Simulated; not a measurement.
**MgSi+ (doublet): correlated methods under varied settings**

What do other methods and options give for MgSi+ (doublet) at this geometry, and how long do they take?

Method: the settings change from run to run; program: unnamed code, Gaussian basis.

20 further runs of the same task are left out: 7 for a known fault of the program, 6 that didn't finish, 7 set aside as unsound or not needed.

### Step 1. The system

The geometry is a PBE0/def2-TZVP stationary point (not a proven minimum) of the parent state, kept for this charge and spin.

2 atoms, charge 1, spin multiplicity 2.

Atoms are counted from 1 here; the program's logs count them from 0.

Bond lengths: Si1–Mg2 2.532 Å.

### Step 2. HF/pcseg-2

The input, in.yaml:

```yaml
crystal:
  periodic: [false, false, false]
  atoms:
    - {symbol: Si, position_ang: [0.000000, 0.000000, 0.000000]}
    - {symbol: Mg, position_ang: [0.000000, 0.000000, 2.532400]}
basis:
  gaussian: {orbitals: pcseg-2}
total_charge: 1
magnetization: {spin_polarized: true, initial_magnetization: 1}
hamiltonian: {xc: hf}
output: {orbitals: {seedname: orbitals}}
```

The run is started by

```bash
> dft run in.yaml --threads 1 --pin off --events-out ev --progress --plain --max-ram 2393MiB
```

The program printed:

```text
Functional definition: HF
  name "HF"
  cite "Fock, Z. Phys. 61, 126 (1930) doi:10.1007/BF01340294"
  parent pbe
  exchange = exact_x
  correlation = 0
386 factors; integrals over basis functions are off by at most 1.0e-3 eV
mean field evaluation 1: about -13284.9962 eV, gradient 6.0e0 eV
mean field evaluation 2: about -13285.0264 eV, gradient 6.0e0 eV
mean field evaluation 4: about -13285.3308 eV, gradient 6.6e-1 eV
mean field evaluation 8: about -13285.3426 eV, gradient 1.9e-1 eV
mean field evaluation 16: about -13285.5507 eV, gradient 4.3e-3 eV
mean field evaluation 32: about -13285.4781 eV, gradient 4.1e-1 eV
mean field evaluation 64: about -13285.2778 eV, gradient 5.3e-1 eV
mean field evaluation 96: about -13285.3411 eV, gradient 1.7e-1 eV
mean field evaluation 128: about -13285.3349 eV, gradient 2.3e-4 eV
mean field evaluation 160: about -13284.3085 eV, gradient 1.2e-2 eV
mean field evaluation 192: about -13264.4391 eV, gradient 1.8e1 eV
mean field -13285.55073226 eV, -488.2349841408 hartree, gradient 1.2e-5 eV, S^2 1.298608; 9 other end points of the search recorded, 0 dependent functions left out
reference -13285.55073226 eV, -488.2349841408 hartree; 13, 12 occupied and 40, 41 virtual orbitals, 386 factors
Total energy: -13285.55073226 eV, -488.2349841408 hartree
```

Wall time 0.9 s (1 thread of AMD EPYC 9R45, shared host).

From the report: ⟨S²⟩ of the determinant 1.299 (pure doublet: 0.75). The determinant is far from a pure spin state, so its energy mixes those of several spin states (harmless only where they are near-degenerate, as at dissociation).

### Step 3. CASSCF(3,4)/6-31G

The input, in.yaml:

```yaml
crystal:
  periodic: [false, false, false]
  atoms:
    - {symbol: Si, position_ang: [0.000000, 0.000000, 0.000000]}
    - {symbol: Mg, position_ang: [0.000000, 0.000000, 2.532400]}
basis:
  gaussian: {orbitals: 6-31G}
total_charge: 1
magnetization: {spin_polarized: false, initial_magnetization: 1}
hamiltonian: {pseudopotentials: {relativity: scalar}}
correlation: {active_space: {window: {electrons: 3, orbitals: 4}}}
```

Launched as before.

The program printed:

```text
Functional definition: HF
  name "HF"
  cite "Fock, Z. Phys. 61, 126 (1930) doi:10.1007/BF01340294"
  parent pbe
  exchange = exact_x
  correlation = 0
275 factors; integrals over basis functions are off by at most 9.9e-5 eV
mean field evaluation 1: about -13306.5941 eV, gradient 5.2e0 eV
mean field evaluation 2: about -13306.6053 eV, gradient 5.3e0 eV
mean field evaluation 4: about -13306.7844 eV, gradient 4.8e-1 eV
mean field evaluation 8: about -13306.7861 eV, gradient 1.9e-4 eV
mean field evaluation 16: about -13306.7861 eV, gradient 2.7e-4 eV
mean field evaluation 32: about -13305.7764 eV, gradient 3.9e-1 eV
mean field -13306.78611529 eV, -489.0153700733 hartree, gradient 1.5e-6 eV, S^2 0.750000; 7 other end points of the search recorded, 0 dependent functions left out
reference -13306.78611529 eV, -489.0153700733 hartree; 13, 12 occupied and 13, 14 virtual orbitals, 275 factors
state -13307.54781033 eV, -489.0433618498 hartree
Total energy: -13307.54781033 eV, -489.0433618498 hartree
Relativity: scalar
```

Run time: 0.6 s. Hardware: 1 thread of AMD EPYC 9R45, shared host.

From the report: 24 determinants; active occupations 1.84, 0.99, 0.15, 0.01.

### Step 4. HF/cc-pVDZ

The input, in.yaml:

```yaml
crystal:
  periodic: [false, false, false]
  atoms:
    - {symbol: Si, position_ang: [0.000000, 0.000000, 0.000000]}
    - {symbol: Mg, position_ang: [0.000000, 0.000000, 2.532400]}
basis:
  gaussian: {orbitals: cc-pVDZ}
total_charge: 1
magnetization: {spin_polarized: false, initial_magnetization: 1}
hamiltonian: {xc: hf}
output: {orbitals: {seedname: orbitals}}
```

Same command.

The program printed:

```text
Functional definition: HF
  name "HF"
  cite "Fock, Z. Phys. 61, 126 (1930) doi:10.1007/BF01340294"
  parent pbe
  exchange = exact_x
  correlation = 0
349 factors; integrals over basis functions are off by at most 7.9e-4 eV
mean field evaluation 1: about -13285.2656 eV, gradient 5.3e0 eV
mean field evaluation 2: about -13285.2863 eV, gradient 5.3e0 eV
mean field evaluation 4: about -13285.4300 eV, gradient 4.6e-1 eV
mean field evaluation 8: about -13285.4315 eV, gradient 2.7e-4 eV
mean field evaluation 16: about -13285.0783 eV, gradient 2.4e0 eV
mean field evaluation 32: about -13284.4004 eV, gradient 1.1e0 eV
mean field -13285.43153039 eV, -488.2306035530 hartree, gradient 1.6e-5 eV, S^2 0.750000; 3 other end points of the search recorded, 0 dependent functions left out
reference -13285.43153039 eV, -488.2306035530 hartree; 13, 12 occupied and 23, 24 virtual orbitals, 349 factors
Total energy: -13285.43153039 eV, -488.2306035530 hartree
```

Run time: 0.24 s. Hardware: 1 thread of AMD EPYC 9R45, shared host.

### Step 5. CCSD on UHF/def2-SVPD

The input, in.yaml:

```yaml
crystal:
  periodic: [false, false, false]
  atoms:
    - {symbol: Si, position_ang: [0.000000, 0.000000, 0.000000]}
    - {symbol: Mg, position_ang: [0.000000, 0.000000, 2.532400]}
basis:
  gaussian: {orbitals: def2-SVPD}
total_charge: 1
magnetization: {spin_polarized: true, initial_magnetization: 1}
correlation: {method: ccsd, electrons: outside_noble_gas}
scf: {lower_state_search: off}
```

Launched as before.

The program printed, shortened:

```text
Functional definition: HF
  name "HF"
  cite "Fock, Z. Phys. 61, 126 (1930) doi:10.1007/BF01340294"
  parent pbe
[...]
385 factors; integrals over basis functions are off by at most 4.3e-4 eV
[...]
mean field -13281.11315981 eV, -488.0719063611 hartree, gradient 1.2e-6 eV, S^2 1.267367; 0 other end points of the search recorded, 0 dependent functions left out
10 core orbitals not correlated: weight in the atoms' cores, before any rotation towards them, 1.000 or more for the frozen orbitals, at most 0.000 for the correlated occupied ones
reference -13281.11315981 eV, -488.0719063611 hartree; 3, 2 occupied and 32, 33 virtual orbitals, 385 factors
second order -1.61137590 eV of doubles, -0.00000000 eV of singles
cycle   1  -2.02246526 eV  change   -4.1e-1 eV  update   8.1e-2
[...]
cycle  15  -2.45965685 eV  change   -5.8e-6 eV  update   3.5e-6
Total energy: -13283.57281665 eV, -488.1622970830 hartree
Checks for a lower state left out: stability, starts, cluster_reference, orbital_swaps, neighbouring_geometries, increment
```

Wall time 0.36 s (1 thread of AMD EPYC 9R45, shared host).

From the report: ⟨S²⟩ of the determinant 1.267 (pure doublet: 0.75); correlation -2.4597 eV; T1 0.108; largest double amplitude 0.19. The determinant is far from a pure spin state, so its energy mixes those of several spin states (harmless only where they are near-degenerate, as at dissociation).

### Step 6. CASSCF(11,7)/cc-pVDZ

The input, in.yaml:

```yaml
crystal:
  periodic: [false, false, false]
  atoms:
    - {symbol: Si, position_ang: [0.000000, 0.000000, 0.000000]}
    - {symbol: Mg, position_ang: [0.000000, 0.000000, 2.532400]}
basis:
  gaussian: {orbitals: cc-pVDZ}
total_charge: 1
magnetization: {spin_polarized: false, initial_magnetization: 1}
correlation: {active_space: {window: {electrons: 11, orbitals: 7}}}
```

The command is unchanged.

The program printed:

```text
Functional definition: HF
  name "HF"
  cite "Fock, Z. Phys. 61, 126 (1930) doi:10.1007/BF01340294"
  parent pbe
  exchange = exact_x
  correlation = 0
349 factors; integrals over basis functions are off by at most 7.9e-4 eV
mean field evaluation 1: about -13285.2656 eV, gradient 5.3e0 eV
mean field evaluation 2: about -13285.2863 eV, gradient 5.3e0 eV
mean field evaluation 4: about -13285.4300 eV, gradient 4.6e-1 eV
mean field evaluation 8: about -13285.4315 eV, gradient 2.7e-4 eV
mean field evaluation 16: about -13285.4315 eV, gradient 2.5e-2 eV
mean field evaluation 32: about -13284.4484 eV, gradient 4.3e-1 eV
mean field evaluation 64: about -13284.3879 eV, gradient 2.4e-1 eV
mean field -13285.43153039 eV, -488.2306035530 hartree, gradient 2.8e-6 eV, S^2 0.750000; 8 other end points of the search recorded, 0 dependent functions left out
reference -13285.43153039 eV, -488.2306035530 hartree; 13, 12 occupied and 23, 24 virtual orbitals, 349 factors
state -13286.04569605 eV, -488.2531737245 hartree
Total energy: -13286.04569605 eV, -488.2531737245 hartree
```

Run time: 0.87 s. Hardware: 1 thread of AMD EPYC 9R45, shared host.

From the report: 147 determinants; active occupations 2.00, 2.00, 2.00, 2.00, 1.84, 1.00, 0.16.

### Step 7. NEVPT4(SD)(1,6)/cc-pVDZ

in.yaml, as its differences from that of step 6:

```diff
@@ -9,2 +9,2 @@
 magnetization: {spin_polarized: false, initial_magnetization: 1}
-correlation: {active_space: {window: {electrons: 11, orbitals: 7}}}
+correlation: {method: fic_nevpt4_sd, electrons: outside_noble_gas, active_space: {window: {electrons: 1, orbitals: 6}}}
```

The command is unchanged.

The program printed, shortened:

```text
Functional definition: HF
  name "HF"
  cite "Fock, Z. Phys. 61, 126 (1930) doi:10.1007/BF01340294"
  parent pbe
[...]
349 factors; integrals over basis functions are off by at most 7.9e-4 eV
[...]
mean field -13285.43153039 eV, -488.2306035530 hartree, gradient 2.8e-6 eV, S^2 0.750000; 8 other end points of the search recorded, 0 dependent functions left out
reference -13285.43153039 eV, -488.2306035530 hartree; 13, 12 occupied and 23, 24 virtual orbitals, 349 factors
state -13285.43153039 eV, -488.2306035530 hartree
state -13285.43153039 eV, -488.2306035530 hartree; corrected -13288.15455440 eV, -488.3306728395 hartree
WARN: 5 active orbitals are nearly empty or full. The corrections depend on them more than the energy does, and are more stable in an active space without them
Total energy: -13288.15455440 eV, -488.3306728395 hartree
```

Wall time 0.87 s (1 thread of AMD EPYC 9R45, shared host).

From the report: 2 determinants; active occupations 1.00, 0.00, 0.00, 0.00, 0.00, 0.00. The report marks this result as in doubt.

### Step 8. MRCISD+Q(relaxed)(1,2)/cc-pVDZ

The input, in.yaml:

```yaml
crystal:
  periodic: [false, false, false]
  atoms:
    - {symbol: Si, position_ang: [0.000000, 0.000000, 0.000000]}
    - {symbol: Mg, position_ang: [0.000000, 0.000000, 2.532400]}
basis:
  gaussian: {orbitals: cc-pVDZ, fitting: {mean_field: def2-universal-jkfit}}
total_charge: 1
magnetization: {spin_polarized: false, initial_magnetization: 1}
correlation: {method: fic_mrcisd_q_relaxed, electrons: outside_noble_gas, active_space: {window: {electrons: 1, orbitals: 2}}}
```

The command is unchanged.

The program printed, shortened:

```text
Functional definition: HF
  name "HF"
  cite "Fock, Z. Phys. 61, 126 (1930) doi:10.1007/BF01340294"
  parent pbe
[...]
240 factors; integrals over basis functions are off by at most 2.8e-1 eV
[...]
mean field -13285.43138210 eV, -488.2305981034 hartree, gradient 2.9e-6 eV, S^2 0.750000; 8 other end points of the search recorded, 0 dependent functions left out
reference -13285.43138210 eV, -488.2305981034 hartree; 13, 12 occupied and 23, 24 virtual orbitals, 240 factors
state -13285.43138210 eV, -488.2305981034 hartree
contracted CI cycle   1: correlation 0.00000000 eV, 0.0000000000 hartree, residual 8.71e0 eV
contracted CI cycle   2: correlation -2.47698267 eV, -0.0910274341 hartree, residual 1.69e0 eV
contracted CI cycle   3: correlation -2.60284388 eV, -0.0956527485 hartree, residual 7.00e-1 eV
contracted CI cycle   4: correlation -2.62597146 eV, -0.0965026713 hartree, residual 3.07e-1 eV
contracted CI cycle   5: correlation -2.63031562 eV, -0.0966623161 hartree, residual 1.23e-1 eV
contracted CI cycle   6: correlation -2.63098206 eV, -0.0966868074 hartree, residual 4.85e-2 eV
contracted CI cycle   7: correlation -2.63107600 eV, -0.0966902596 hartree, residual 1.62e-2 eV
contracted CI cycle   8: correlation -2.63108626 eV, -0.0966906365 hartree, residual 5.61e-3 eV
contracted CI cycle   9: correlation -2.63108753 eV, -0.0966906834 hartree, residual 1.95e-3 eV
contracted CI cycle  10: correlation -2.63108772 eV, -0.0966906903 hartree, residual 7.74e-4 eV
contracted CI cycle  11: correlation -2.63108774 eV, -0.0966906911 hartree, residual 2.94e-4 eV
state -13285.43138210 eV, -488.2305981034 hartree; corrected -13288.38690418 eV, -488.3392115364 hartree
WARN: 1 active orbitals are nearly empty or full. The corrections depend on them more than the energy does, and are more stable in an active space without them
Total energy: -13288.38690418 eV, -488.3392115364 hartree
```

It took 0.51 s on 1 thread of AMD EPYC 9R45, shared host.

From the report: 1 determinant; active occupations 1.00, 0.00. The report marks this result as in doubt.

### Step 9. CASSCF(3,9)/def2-SVPD

The input, in.yaml:

```yaml
crystal:
  periodic: [false, false, false]
  atoms:
    - {symbol: Si, position_ang: [0.000000, 0.000000, 0.000000]}
    - {symbol: Mg, position_ang: [0.000000, 0.000000, 2.532400]}
basis:
  gaussian: {orbitals: def2-SVPD}
total_charge: 1
magnetization: {spin_polarized: false, initial_magnetization: 1}
correlation: {active_space: {window: {electrons: 3, orbitals: 9}}}
```

Same command.

The program printed:

```text
Functional definition: HF
  name "HF"
  cite "Fock, Z. Phys. 61, 126 (1930) doi:10.1007/BF01340294"
  parent pbe
  exchange = exact_x
  correlation = 0
385 factors; integrals over basis functions are off by at most 4.3e-4 eV
mean field evaluation 1: about -13280.6692 eV, gradient 5.1e0 eV
mean field evaluation 2: about -13280.6808 eV, gradient 5.1e0 eV
mean field evaluation 4: about -13280.8308 eV, gradient 4.5e-1 eV
mean field evaluation 8: about -13280.8327 eV, gradient 1.2e-3 eV
mean field evaluation 16: about -13280.8326 eV, gradient 2.2e-2 eV
mean field evaluation 32: about -13279.8470 eV, gradient 4.5e-1 eV
mean field evaluation 64: about -13280.6806 eV, gradient 5.2e0 eV
mean field -13280.83265016 eV, -488.0615978216 hartree, gradient 7.0e-6 eV, S^2 0.750000; 7 other end points of the search recorded, 0 dependent functions left out
reference -13280.83265016 eV, -488.0615978216 hartree; 13, 12 occupied and 32, 33 virtual orbitals, 385 factors
state -13282.20949160 eV, -488.1121958113 hartree
Total energy: -13282.20949160 eV, -488.1121958113 hartree
```

It took 3.5 s on 1 thread of AMD EPYC 9R45, shared host.

From the report: 324 determinants; active occupations 1.90, 0.99, 0.05, 0.02, 0.01, 0.01, 0.01, 0.00, 0.00.

### Step 10. BCCD(T) on ROHF/def2-SVPD

in.yaml, as its differences from that of step 9:

```diff
@@ -9,2 +9,4 @@
 magnetization: {spin_polarized: false, initial_magnetization: 1}
-correlation: {active_space: {window: {electrons: 3, orbitals: 9}}}
+correlation: {method: bccd_t, electrons: outside_noble_gas}
+scf: {lower_state_search: off}
+output: {forces: true}
```

Same command.

The program printed, shortened:

```text
Functional definition: HF
  name "HF"
  cite "Fock, Z. Phys. 61, 126 (1930) doi:10.1007/BF01340294"
  parent pbe
[...]
385 factors; integrals over basis functions are off by at most 4.3e-4 eV
[...]
mean field -13280.83265016 eV, -488.0615978216 hartree, gradient 7.0e-6 eV, S^2 0.750000; 0 other end points of the search recorded, 0 dependent functions left out
10 core orbitals not correlated: weight in the atoms' cores, before any rotation towards them, 1.000 or more for the frozen orbitals, at most 0.000 for the correlated occupied ones
reference -13280.83265016 eV, -488.0615978216 hartree; 3, 2 occupied and 32, 33 virtual orbitals, 385 factors
second order -1.98632205 eV of doubles, -0.06248274 eV of singles
cycle   1  -2.50713027 eV  change   -4.6e-1 eV  update   7.7e-2
[...]
cycle  17  -2.74372318 eV  change   -1.2e-7 eV  update   6.6e-7
perturbative correction -0.10928289 eV, -0.0040160721 hartree
[...]
Total energy: -13283.68565623 eV, -488.1664438608 hartree
Atom 0 at     0.000000     0.000000     0.000000 Å, force    -0.000000    -0.000000    -1.214223 eV/Å
Atom 1 at     0.000000     0.000000     2.532400 Å, force     0.000000     0.000000     1.214223 eV/Å
Dipole moment:     0.000000    -0.000000     0.865995 e Å
Checks for a lower state left out: starts, cluster_reference, orbital_swaps, neighbouring_geometries, increment
```

Run time: 1.1 s. Hardware: 1 thread of AMD EPYC 9R45, shared host.

From the report: correlation -2.8530 eV; largest double amplitude 0.17.

### Step 11. The runs in one table

Where basis and cores are those of an earlier FCI/cc-pVDZ run (-13288.3245 eV), and the state is the same kind, the miss against it is given. † marks a result that the program doubts.

```
                             level         correlated  functions  energy (eV)  from FCI (meV)    time
                        HF/pcseg-2                            53  -13285.5507                   0.9 s
CASSCF(3,4)/6-31G (relativity set)                            26  -13307.5478                   0.6 s
                        HF/cc-pVDZ                            36  -13285.4315          2893.0  0.24 s
             CCSD on UHF/def2-SVPD  outside noble gas         45  -13283.5728                  0.36 s
              CASSCF(11,7)/cc-pVDZ                            36  -13286.0457          2278.8  0.87 s
         NEVPT4(SD)(1,6)/cc-pVDZ †  outside noble gas         36  -13288.1546           170.0  0.87 s
  MRCISD+Q(relaxed)(1,2)/cc-pVDZ †  outside noble gas         36  -13288.3869           -62.4  0.51 s
             CASSCF(3,9)/def2-SVPD                            45  -13282.2095                   3.5 s
         BCCD(T) on ROHF/def2-SVPD  outside noble gas         45  -13283.6857                   1.1 s
```

### Step 12. What came out

| quantity | value |
| --- | --- |
| runs | 9 |
| quickest | HF/cc-pVDZ, 0.24 s |
| slowest | CASSCF(3,9)/def2-SVPD, 3.5 s |

What this shows: Total energies in different bases, with other cores or another treatment of relativity can't be set against each other. CASSCF(3,9)/def2-SVPD took 14 times as long as HF/cc-pVDZ; the jobs differ in more than the method. Among the correlated runs with a miss given, it spans -62 to +170 meV. Hartree-Fock, CASSCF and CASCI lack dynamic correlation by design.
